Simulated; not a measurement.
# H2O2: geometry optimisation

What geometry does H2O2 take? Aim: a geometry optimisation, for H2O2, run from a script. SMILES: OO.

Program: an electronic-structure code, driven from Python. Level of theory: PBE/def2-SVP. These are calculated values, not measurements.

## 1. Starting point

Bond lengths: O1–O2 1.454 Å, O1–H3 0.976 Å, O2–H4 0.976 Å. Angles: O1–O2–H4 96.8°, O2–O1–H3 96.8°.

The script holds or builds the structure itself.

## 2. The script

Contents of h2o2.py:

```python
# -*- coding: utf-8 -*-
"""Geometry optimisation of H2O2."""

import itertools

import dft
from ase.data import atomic_numbers, covalent_radii
import numpy as np

GEOMETRY = """
O    -0.65160    0.20350    0.32480
O     0.64730    0.21090   -0.32870
H    -1.14380   -0.22290   -0.40220
H     1.14810   -0.19160    0.40610
"""

h2o2 = dft.Crystal.molecule()
for line in GEOMETRY.strip().splitlines():
    symbol, *xyz = line.split()
    h2o2 = h2o2.atom(symbol, [float(v) for v in xyz])

setup = h2o2.calculation()
setup = setup.basis(gaussian="def2-SVP").functional("pbe")
symbols = [site.symbol for site in h2o2.cartesian_sites]
start = np.array([site.position_ang for site in h2o2.cartesian_sites], dtype=float)
def progress(event):
    if event["event"] == "relax_step":
        row = event["data"]
        print(f"step {row['step']:3d}  E = {row['lagrangian_ev']:.6f} eV  largest force component {row['allowed_force_max_ev_ang']:.4f} eV/A")


rep = setup.relax(force_tolerance=0.01).session().plan().execute(on_event=progress).report
end = np.array(rep["positions_ang"])

for key in ("converged", "free_energy_ev", "reference_energy_ev", "n_frozen", "n_occupied", "n_virtual"):
    print(f"{key:22s} {rep[key]}")

# pairs closer than 1.2 times the sum of covalent radii, before or after
radius = [covalent_radii[atomic_numbers[s]] for s in symbols]
span = lambda where, i, j: np.linalg.norm(where[i] - where[j])
bonded = [(i, j) for i, j in itertools.combinations(range(len(symbols)), 2) if min(span(start, i, j), span(end, i, j)) < 1.2 * (radius[i] + radius[j])]
print("pair        before    after (A)")
for i, j in bonded:
    print(f"{symbols[i]}{i}-{symbols[j]}{j}".ljust(10), f"{span(start, i, j):8.4f} {span(end, i, j):8.4f}")

charges = rep["charge_distribution"]
dipole = np.array(charges["dipole_moment_e_ang"]) * 4.803205
print("dipole (D): {:.3f} {:.3f} {:.3f}, length {:.3f}".format(*dipole, np.linalg.norm(dipole)))
print("atom  Mulliken   Lowdin")
for symbol, m, l in zip(symbols, charges["mulliken_charges_e"], charges["lowdin_charges_e"]):
    print(f"{symbol:4s} {m:9.3f} {l:8.3f}")
```

## 3. The input behind the calls

The package turns the script's settings into the engine's input:

```yaml
crystal:
  periodic: [false, false, false]
  atoms:
    - { symbol: O, position_ang: [-0.6516, 0.2035, 0.3248] }
    - { symbol: O, position_ang: [0.6473, 0.2109, -0.3287] }
    - { symbol: H, position_ang: [-1.1438, -0.2229, -0.4022] }
    - { symbol: H, position_ang: [1.1481, -0.1916, 0.4061] }
basis:
  gaussian:
    orbitals: def2-SVP
hamiltonian:
  xc: pbe
relax:
  f_tol: 0.01
```

## 4. Running it

Started as:

```sh
> python h2o2.py
```

**Question.** What results will this script give? Wanted: total energy; dipole moment; moves of the relaxation; energy gained; last largest force component.

**Answer**, as computed:

```
                    quantity          value
                total energy  -4116.2645 eV
               dipole moment         1.70 D
     moves of the relaxation              5
               energy gained       0.016 eV
last largest force component    0.0060 eV/Å
```

After 5 moves the largest shift is 0.047 Å. A measured dipole moment of H2O2 is 1.77 D (NIST CCCBDB Release 22 (SRD 101), experimental dipoles); the calculated 1.70 D misses it by -4.0 %. Notes:
- The end point is the stationary point reached from this start; no frequency run checks that it is a minimum, and the basis set is modest.
- The Löwdin charges here are taken after orthogonalising the functions within each atom; they differ from plain Löwdin charges, and their signs can be unphysical.

**Sources of the measured values.**

Hydrogen peroxide is a twisted chain in which a single O–O bond joins two hydroxyl groups turned out of a common plane. In the gas the O–O bond is 1.4518 ± 0.0006 Å long and the O–H bond 0.962 ± 0.001 Å, with an H–O–O angle of 100.0 ± 0.1° and a dihedral angle of 113.7 ± 0.2° [2]. These are equilibrium parameters, fitted to the rotational constants of HOOH, HOOD and DOOD after coupled-cluster corrections for vibration [2]. They can be compared directly with a computed minimum, though they are not wholly independent of theory.

The measured rotational constants describe the vibrating molecule. For the ground state of HOOH, A, B and C are 301730.35, 26168.41 and 25158.11 MHz, and for DOOD 165084.51, 23328.73 and 22018.50 MHz, all quoted from earlier work [2]. Vibrational averaging places them below the constants of the static equilibrium structure, so a calculation at the minimum should give larger ones.

The two hydroxyl groups can also tunnel through the trans barrier between mirror-image forms, which splits the ground state. In HOOD, studied by submillimetre and far-infrared spectroscopy in a flowing gas of mixed isotopologues at room temperature, the splitting is 173461.54 ± 0.02 MHz [2], or roughly 6 cm⁻¹. The fit includes interaction between the two sublevels and gives each its own constants: A, B and C are 212836.71, 24848.38 and 23397.99 MHz in the lower, and 212665.34, 24812.97 and 23447.92 MHz in the upper, with fit uncertainties below 0.1 MHz [2]. A static calculation has no such splitting; it appears only when the torsional motion is solved on the potential. It also depends strongly on isotope, and in HOOH is roughly twice as large.

The infrared bands belong to H₂O₂ in ices and are doubtful as frequencies of the free molecule. After electron-irradiated water ice had been warmed to 170 K and most of the water had sublimed, the residue showed the asymmetric bend at 1389 cm⁻¹, the symmetric bend at 1454 cm⁻¹ and their combination at 2848 cm⁻¹ [3]. In the crystalline water ice at 12 K the combination band lay at 2851 ± 2 cm⁻¹ and was about 45 cm⁻¹ wide [3]. Hydrogen bonding stiffens the bends, the asymmetric one most, and so puts them well above their gas-phase positions. H₂¹⁸O₂, formed at 10 K in an ice grown from acetylene, ¹⁸O₂ and hydrogen atoms, absorbed at 832 and 1384 cm⁻¹ in reflection–absorption spectra [1]; the lower band is probably the O–O stretch.

Sources

[1] "Formation of complex molecules in translucent clouds: Acetaldehyde, vinyl alcohol, ketene, and ethanol via nonenergetic processing of C2H2 ice" (2020, arXiv:2002.06971)
[2] "Accidental Interaction in the Torsional Spectrum of Singly Deuterated Hydrogen Peroxide HOOD" (2021, arXiv:2105.09186)
[3] "Formation of Hydrogen, Oxygen, and Hydrogen Peroxide in Electron Irradiated Crystalline Water Ice" (2005, arXiv:astro-ph/0511548)

NIST CCCBDB Release 22 (SRD 101), experimental dipoles reports, for the gas of H2O2: dipole moment 1.77 D.

Time and hardware: of two timed runs behind this (inputs of 4 atoms), the shorter took 1.5 s of wall time and the longer 1.8 s, on one thread of Intel Xeon 6975P-C (Granite Rapids). The hosts were shared, so the times are rough. The program was a development build.
